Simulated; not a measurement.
Question: Mo (bcc (W type), space group No. 229) is relaxed with the unnamed program at the r²SCAN level (PAW). What lattice parameters of the conventional cell result?

Answer: a = 3.151 Å.

Measured, for comparison: a (Å) 3.141 [static lattice; 0 K; as given in Daniel Mejia-Rodriguez, S. B. Trickey, Physical review. B. (2018), arXiv:1807.09216] against 3.151. The calculation is for a static lattice.

Space group Im-3m (bcc (W type)). The cell was relaxed with r²SCAN under the symmetry of its start. The run is not spin-polarised.

Potentials: the earlier of the program's two PAW sets. The files were generated under PBE; for other functionals the program regenerates the frozen cores, and for LDA and PBEsol the local potential too.
